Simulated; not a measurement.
# CSO (singlet): B2PLYP, RKS PBE0, RPA-PBE over a scan of the distance O2–S3, cc-pVDZ, part 2 of 3

Gaussian basis; cc-pVDZ, all electrons in the functionals, frozen cores in the correlation of double hybrids and RPA.

## Step 11: B2PLYP, 4.654 Å

Contents of in.yaml:

```yaml
crystal:
  periodic: [false, false, false]
  atoms:
    - {symbol: C, position_ang: [0.000000, 0.000000, -2.316467]}
    - {symbol: O, position_ang: [0.000000, 0.000000, -1.168767]}
    - {symbol: S, position_ang: [0.000000, 0.000000, 3.485233]}
basis:
  gaussian: {orbitals: cc-pVDZ}
magnetization: {spin_polarized: true, initial_magnetization: 0}
hamiltonian: {xc: {name: B2PLYP}}
correlation: {electrons: outside_noble_gas}
```

Command:

```bash
> dft run in.yaml --threads 1 --pin off --events-out ev --progress --plain --max-ram 2393MiB
```

The program printed, cut to the lines that bear on the results:

```text
Functional definition: B2PLYP
  name "B2PLYP"
  cite "Grimme, J. Chem. Phys. 124, 034108 (2006) doi:10.1063/1.2148954"
  cite "Becke, Phys. Rev. A 38, 3098 (1988) doi:10.1103/PhysRevA.38.3098"
  cite "Lee, Yang & Parr, Phys. Rev. B 37, 785 (1988) doi:10.1103/PhysRevB.37.785"
[...]
454 factors; integrals over basis functions are off by at most 1.4e-3 eV
[...]
mean field -13906.70971571 eV, -511.0621557458 hartree, gradient 5.5e-7 eV, S^2 1.010703; 8 other end points of the search recorded, 0 dependent functions left out
7 core orbitals not correlated: weight in the atoms' cores, before any rotation towards them, 1.000 or more for the frozen orbitals, at most 0.000 for the correlated occupied ones
reference -13906.70985832 eV, -511.0621609869 hartree; 8, 8 occupied and 31, 31 virtual orbitals, 454 factors
second order -12.60837247 eV of doubles, -0.00000000 eV of singles
Total energy: -13910.11411889 eV, -511.1872652553 hartree
```

Run time: 23 s. Hardware: 1 thread of Arm Neoverse V1, shared host.

From the report: ⟨S²⟩ of the determinant 1.011 (pure singlet: 0.00). The determinant is far from a pure spin state, so its energy mixes those of several spin states (harmless only where they are near-degenerate, as at dissociation).

From 1.726 Å: -84.0 kJ/mol.

## Step 12: B2PLYP, 5.973 Å

Contents of in.yaml:

```yaml
crystal:
  periodic: [false, false, false]
  atoms:
    - {symbol: C, position_ang: [0.000000, 0.000000, -2.756133]}
    - {symbol: O, position_ang: [0.000000, 0.000000, -1.608433]}
    - {symbol: S, position_ang: [0.000000, 0.000000, 4.364567]}
basis:
  gaussian: {orbitals: cc-pVDZ}
magnetization: {spin_polarized: true, initial_magnetization: 0}
hamiltonian: {xc: {name: B2PLYP}}
correlation: {electrons: outside_noble_gas}
```

Same command.

The program printed, cut to the lines that bear on the results:

```text
Functional definition: B2PLYP
  name "B2PLYP"
  cite "Grimme, J. Chem. Phys. 124, 034108 (2006) doi:10.1063/1.2148954"
  cite "Becke, Phys. Rev. A 38, 3098 (1988) doi:10.1103/PhysRevA.38.3098"
  cite "Lee, Yang & Parr, Phys. Rev. B 37, 785 (1988) doi:10.1103/PhysRevB.37.785"
[...]
454 factors; integrals over basis functions are off by at most 1.4e-3 eV
[...]
mean field -13906.70814875 eV, -511.0620981613 hartree, gradient 1.7e-9 eV, S^2 1.010709; 8 other end points of the search recorded, 0 dependent functions left out
7 core orbitals not correlated: weight in the atoms' cores, before any rotation towards them, 1.000 or more for the frozen orbitals, at most 0.000 for the correlated occupied ones
reference -13906.70830649 eV, -511.0621039581 hartree; 8, 8 occupied and 31, 31 virtual orbitals, 454 factors
second order -12.60791626 eV of doubles, -0.00000000 eV of singles
Total energy: -13910.11244388 eV, -511.1872036998 hartree
```

Wall time 22 s (1 thread of Arm Neoverse V1, shared host).

From the report: ⟨S²⟩ of the determinant 1.011 (pure singlet: 0.00). The determinant is far from a pure spin state, so its energy mixes those of several spin states (harmless only where they are near-degenerate, as at dissociation).

From 1.726 Å: -83.9 kJ/mol.

## Step 13: RKS PBE0, 1.933 Å

Contents of in.yaml:

```yaml
crystal:
  periodic: [false, false, false]
  atoms:
    - {symbol: C, position_ang: [0.000000, 0.000000, -1.409467]}
    - {symbol: O, position_ang: [0.000000, 0.000000, -0.261767]}
    - {symbol: S, position_ang: [0.000000, 0.000000, 1.671233]}
basis:
  gaussian: {orbitals: cc-pVDZ}
hamiltonian: {xc: {name: PBE0}}
```

Launched as before.

The program printed, cut to the lines that bear on the results:

```text
Functional definition: PBE0
  name "PBE0"
  cite "Adamo & Barone, J. Chem. Phys. 110, 6158 (1999) doi:10.1063/1.478522"
  cite "Perdew, Burke & Ernzerhof, Phys. Rev. Lett. 77, 3865 (1996) doi:10.1103/PhysRevLett.77.3865"
  parent pbe
[...]
456 factors; integrals over basis functions are off by at most 1.4e-3 eV
[...]
mean field -13908.28014681 eV, -511.1198680245 hartree, gradient 8.6e-5 eV, S^2 0.000000; 0 other end points of the search recorded, 0 dependent functions left out
reference -13908.28016300 eV, -511.1198686194 hartree; 15, 15 occupied and 31, 31 virtual orbitals, 456 factors
Total energy: -13908.28016300 eV, -511.1198686194 hartree
```

Wall time 0.66 s (1 thread of Arm Neoverse V1, shared host).

## Step 14: RKS PBE0, 2.137 Å

Contents of in.yaml:

```yaml
crystal:
  periodic: [false, false, false]
  atoms:
    - {symbol: C, position_ang: [0.000000, 0.000000, -1.477467]}
    - {symbol: O, position_ang: [0.000000, 0.000000, -0.329767]}
    - {symbol: S, position_ang: [0.000000, 0.000000, 1.807233]}
basis:
  gaussian: {orbitals: cc-pVDZ}
hamiltonian: {xc: {name: PBE0}}
```

The command is unchanged.

The program printed, cut to the lines that bear on the results:

```text
Functional definition: PBE0
  name "PBE0"
  cite "Adamo & Barone, J. Chem. Phys. 110, 6158 (1999) doi:10.1063/1.478522"
  cite "Perdew, Burke & Ernzerhof, Phys. Rev. Lett. 77, 3865 (1996) doi:10.1103/PhysRevLett.77.3865"
  parent pbe
[...]
456 factors; integrals over basis functions are off by at most 1.4e-3 eV
[...]
mean field -13908.11352586 eV, -511.1137448174 hartree, gradient 1.9e-5 eV, S^2 0.000000; 0 other end points of the search recorded, 0 dependent functions left out
reference -13908.11354245 eV, -511.1137454271 hartree; 15, 15 occupied and 31, 31 virtual orbitals, 456 factors
Total energy: -13908.11354245 eV, -511.1137454271 hartree
```

Wall time 0.75 s (1 thread of Arm Neoverse V1, shared host).

## Step 15: RKS PBE0, 2.362 Å

Contents of in.yaml:

```yaml
crystal:
  periodic: [false, false, false]
  atoms:
    - {symbol: C, position_ang: [0.000000, 0.000000, -1.552467]}
    - {symbol: O, position_ang: [0.000000, 0.000000, -0.404767]}
    - {symbol: S, position_ang: [0.000000, 0.000000, 1.957233]}
basis:
  gaussian: {orbitals: cc-pVDZ}
hamiltonian: {xc: {name: PBE0}}
```

Launched as before.

The program printed, cut to the lines that bear on the results:

```text
Functional definition: PBE0
  name "PBE0"
  cite "Adamo & Barone, J. Chem. Phys. 110, 6158 (1999) doi:10.1063/1.478522"
  cite "Perdew, Burke & Ernzerhof, Phys. Rev. Lett. 77, 3865 (1996) doi:10.1103/PhysRevLett.77.3865"
  parent pbe
[...]
456 factors; integrals over basis functions are off by at most 1.4e-3 eV
[...]
mean field -13907.93867297 eV, -511.1073190921 hartree, gradient 2.1e-5 eV, S^2 0.000000; 1 other end points of the search recorded, 0 dependent functions left out
reference -13907.93869026 eV, -511.1073197278 hartree; 15, 15 occupied and 31, 31 virtual orbitals, 456 factors
Total energy: -13907.93869026 eV, -511.1073197278 hartree
```

It took 0.78 s on 1 thread of Arm Neoverse V1, shared host.

## Step 16: RKS PBE0, 2.726 Å

Contents of in.yaml:

```yaml
crystal:
  periodic: [false, false, false]
  atoms:
    - {symbol: C, position_ang: [0.000000, 0.000000, -1.673800]}
    - {symbol: O, position_ang: [0.000000, 0.000000, -0.526100]}
    - {symbol: S, position_ang: [0.000000, 0.000000, 2.199900]}
basis:
  gaussian: {orbitals: cc-pVDZ}
hamiltonian: {xc: {name: PBE0}}
```

Same command.

The program printed, cut to the lines that bear on the results:

```text
Functional definition: PBE0
  name "PBE0"
  cite "Adamo & Barone, J. Chem. Phys. 110, 6158 (1999) doi:10.1063/1.478522"
  cite "Perdew, Burke & Ernzerhof, Phys. Rev. Lett. 77, 3865 (1996) doi:10.1103/PhysRevLett.77.3865"
  parent pbe
[...]
458 factors; integrals over basis functions are off by at most 1.4e-3 eV
[...]
mean field -13907.73648149 eV, -511.0998886926 hartree, gradient 1.6e-5 eV, S^2 0.000000; 1 other end points of the search recorded, 0 dependent functions left out
reference -13907.73649854 eV, -511.0998893190 hartree; 15, 15 occupied and 31, 31 virtual orbitals, 458 factors
Total energy: -13907.73649854 eV, -511.0998893190 hartree
```

Run time: 0.75 s. Hardware: 1 thread of Arm Neoverse V1, shared host.

## Step 17: RKS PBE0, 3.135 Å

Contents of in.yaml:

```yaml
crystal:
  periodic: [false, false, false]
  atoms:
    - {symbol: C, position_ang: [0.000000, 0.000000, -1.810133]}
    - {symbol: O, position_ang: [0.000000, 0.000000, -0.662433]}
    - {symbol: S, position_ang: [0.000000, 0.000000, 2.472567]}
basis:
  gaussian: {orbitals: cc-pVDZ}
hamiltonian: {xc: {name: PBE0}}
```

The command is unchanged.

The program printed, cut to the lines that bear on the results:

```text
Functional definition: PBE0
  name "PBE0"
  cite "Adamo & Barone, J. Chem. Phys. 110, 6158 (1999) doi:10.1063/1.478522"
  cite "Perdew, Burke & Ernzerhof, Phys. Rev. Lett. 77, 3865 (1996) doi:10.1103/PhysRevLett.77.3865"
  parent pbe
[...]
456 factors; integrals over basis functions are off by at most 1.4e-3 eV
[...]
mean field -13907.61521226 eV, -511.0954321305 hartree, gradient 1.5e-6 eV, S^2 0.000000; 1 other end points of the search recorded, 0 dependent functions left out
reference -13907.61523016 eV, -511.0954327883 hartree; 15, 15 occupied and 31, 31 virtual orbitals, 456 factors
Total energy: -13907.61523016 eV, -511.0954327883 hartree
```

Wall time 0.99 s (1 thread of Arm Neoverse V1, shared host).

## Step 18: RKS PBE0, 3.838 Å

Contents of in.yaml:

```yaml
crystal:
  periodic: [false, false, false]
  atoms:
    - {symbol: C, position_ang: [0.000000, 0.000000, -2.044467]}
    - {symbol: O, position_ang: [0.000000, 0.000000, -0.896767]}
    - {symbol: S, position_ang: [0.000000, 0.000000, 2.941233]}
basis:
  gaussian: {orbitals: cc-pVDZ}
hamiltonian: {xc: {name: PBE0}}
```

Launched as before.

The program printed, cut to the lines that bear on the results:

```text
Functional definition: PBE0
  name "PBE0"
  cite "Adamo & Barone, J. Chem. Phys. 110, 6158 (1999) doi:10.1063/1.478522"
  cite "Perdew, Burke & Ernzerhof, Phys. Rev. Lett. 77, 3865 (1996) doi:10.1103/PhysRevLett.77.3865"
  parent pbe
[...]
455 factors; integrals over basis functions are off by at most 1.4e-3 eV
[...]
mean field -13907.53854660 eV, -511.0926147192 hartree, gradient 1.6e-6 eV, S^2 0.000000; 1 other end points of the search recorded, 0 dependent functions left out
reference -13907.53856560 eV, -511.0926154177 hartree; 15, 15 occupied and 31, 31 virtual orbitals, 455 factors
Total energy: -13907.53856560 eV, -511.0926154177 hartree
```

Run time: 1.1 s. Hardware: 1 thread of Arm Neoverse V1, shared host.

## Step 19: RKS PBE0, 4.654 Å

Contents of in.yaml:

```yaml
crystal:
  periodic: [false, false, false]
  atoms:
    - {symbol: C, position_ang: [0.000000, 0.000000, -2.316467]}
    - {symbol: O, position_ang: [0.000000, 0.000000, -1.168767]}
    - {symbol: S, position_ang: [0.000000, 0.000000, 3.485233]}
basis:
  gaussian: {orbitals: cc-pVDZ}
hamiltonian: {xc: {name: PBE0}}
```

Same command.

The program printed, cut to the lines that bear on the results:

```text
Functional definition: PBE0
  name "PBE0"
  cite "Adamo & Barone, J. Chem. Phys. 110, 6158 (1999) doi:10.1063/1.478522"
  cite "Perdew, Burke & Ernzerhof, Phys. Rev. Lett. 77, 3865 (1996) doi:10.1103/PhysRevLett.77.3865"
  parent pbe
[...]
454 factors; integrals over basis functions are off by at most 1.4e-3 eV
[...]
mean field -13907.51789082 eV, -511.0918556334 hartree, gradient 4.8e-6 eV, S^2 0.000000; 2 other end points of the search recorded, 0 dependent functions left out
reference -13907.51791002 eV, -511.0918563389 hartree; 15, 15 occupied and 31, 31 virtual orbitals, 454 factors
Total energy: -13907.51791002 eV, -511.0918563389 hartree
```

Run time: 2.9 s. Hardware: 1 thread of Arm Neoverse V1, shared host.

## Step 20: RKS PBE0, 5.973 Å

Contents of in.yaml:

```yaml
crystal:
  periodic: [false, false, false]
  atoms:
    - {symbol: C, position_ang: [0.000000, 0.000000, -2.756133]}
    - {symbol: O, position_ang: [0.000000, 0.000000, -1.608433]}
    - {symbol: S, position_ang: [0.000000, 0.000000, 4.364567]}
basis:
  gaussian: {orbitals: cc-pVDZ}
hamiltonian: {xc: {name: PBE0}}
```

Launched as before.

The program printed, cut to the lines that bear on the results:

```text
Functional definition: PBE0
  name "PBE0"
  cite "Adamo & Barone, J. Chem. Phys. 110, 6158 (1999) doi:10.1063/1.478522"
  cite "Perdew, Burke & Ernzerhof, Phys. Rev. Lett. 77, 3865 (1996) doi:10.1103/PhysRevLett.77.3865"
  parent pbe
[...]
454 factors; integrals over basis functions are off by at most 1.4e-3 eV
[...]
mean field -13907.51269890 eV, -511.0916648337 hartree, gradient 4.5e-6 eV, S^2 0.000000; 2 other end points of the search recorded, 0 dependent functions left out
reference -13907.51272089 eV, -511.0916656420 hartree; 15, 15 occupied and 31, 31 virtual orbitals, 454 factors
Total energy: -13907.51272089 eV, -511.0916656420 hartree
```

Wall time 2.9 s (1 thread of Arm Neoverse V1, shared host).

## Step 21: RPA-PBE, 1.375 Å

Contents of in.yaml:

```yaml
crystal:
  periodic: [false, false, false]
  atoms:
    - {symbol: C, position_ang: [0.000000, 0.000000, -1.223467]}
    - {symbol: O, position_ang: [0.000000, 0.000000, -0.075767]}
    - {symbol: S, position_ang: [0.000000, 0.000000, 1.299233]}
basis:
  gaussian: {orbitals: cc-pVDZ}
hamiltonian: {xc: {name: PBE}}
correlation: {method: rpa, electrons: outside_noble_gas}
```

Same command.

The program printed, cut to the lines that bear on the results:

```text
Functional definition: PBE
  name "PBE"
  cite "Perdew, Burke & Ernzerhof, Phys. Rev. Lett. 77, 3865 (1996) doi:10.1103/PhysRevLett.77.3865"
  parent pbe
[...]
456 factors; integrals over basis functions are off by at most 1.3e-3 eV
[...]
mean field -13905.43443312 eV, -511.0152899753 hartree, gradient 7.0e-6 eV, S^2 0.000000; 0 other end points of the search recorded, 0 dependent functions left out
7 core orbitals not correlated: weight in the atoms' cores, before any rotation towards them, 1.000 or more for the frozen orbitals, at most 0.000 for the correlated occupied ones
reference -13877.71463797 eV, -509.9966062927 hartree; 8, 8 occupied and 31, 31 virtual orbitals, 456 factors
Total energy: -13895.59346190 eV, -510.6536409533 hartree
```

It took 0.96 s on 1 thread of Arm Neoverse V1, shared host.

## Step 22: RPA-PBE, 1.515 Å

Contents of in.yaml:

```yaml
crystal:
  periodic: [false, false, false]
  atoms:
    - {symbol: C, position_ang: [0.000000, 0.000000, -1.270133]}
    - {symbol: O, position_ang: [0.000000, 0.000000, -0.122433]}
    - {symbol: S, position_ang: [0.000000, 0.000000, 1.392567]}
basis:
  gaussian: {orbitals: cc-pVDZ}
hamiltonian: {xc: {name: PBE}}
correlation: {method: rpa, electrons: outside_noble_gas}
```

Launched as before.

The program printed, cut to the lines that bear on the results:

```text
Functional definition: PBE
  name "PBE"
  cite "Perdew, Burke & Ernzerhof, Phys. Rev. Lett. 77, 3865 (1996) doi:10.1103/PhysRevLett.77.3865"
  parent pbe
[...]
456 factors; integrals over basis functions are off by at most 1.3e-3 eV
[...]
mean field -13907.13619392 eV, -511.0778285312 hartree, gradient 3.8e-7 eV, S^2 0.000000; 0 other end points of the search recorded, 0 dependent functions left out
7 core orbitals not correlated: weight in the atoms' cores, before any rotation towards them, 1.000 or more for the frozen orbitals, at most 0.000 for the correlated occupied ones
reference -13879.54082616 eV, -510.0637174708 hartree; 8, 8 occupied and 31, 31 virtual orbitals, 456 factors
Total energy: -13897.47127669 eV, -510.7226493739 hartree
```

It took 1 s on 1 thread of Arm Neoverse V1, shared host.

## Step 23: RPA-PBE, 1.726 Å

Contents of in.yaml:

```yaml
crystal:
  periodic: [false, false, false]
  atoms:
    - {symbol: C, position_ang: [0.000000, 0.000000, -1.340300]}
    - {symbol: O, position_ang: [0.000000, 0.000000, -0.192600]}
    - {symbol: S, position_ang: [0.000000, 0.000000, 1.532900]}
basis:
  gaussian: {orbitals: cc-pVDZ}
hamiltonian: {xc: {name: PBE}}
correlation: {method: rpa, electrons: outside_noble_gas}
```

The command is unchanged.

The program printed, cut to the lines that bear on the results:

```text
Functional definition: PBE
  name "PBE"
  cite "Perdew, Burke & Ernzerhof, Phys. Rev. Lett. 77, 3865 (1996) doi:10.1103/PhysRevLett.77.3865"
  parent pbe
[...]
456 factors; integrals over basis functions are off by at most 1.3e-3 eV
[...]
mean field -13907.77566909 eV, -511.1013288100 hartree, gradient 1.2e-6 eV, S^2 0.000000; 0 other end points of the search recorded, 0 dependent functions left out
7 core orbitals not correlated: weight in the atoms' cores, before any rotation towards them, 1.000 or more for the frozen orbitals, at most 0.000 for the correlated occupied ones
reference -13880.48967363 eV, -510.0985869721 hartree; 8, 8 occupied and 31, 31 virtual orbitals, 456 factors
Total energy: -13898.41324187 eV, -510.7572659560 hartree
```

It took 1.1 s on 1 thread of Arm Neoverse V1, shared host.

[end of part 2 of 3]
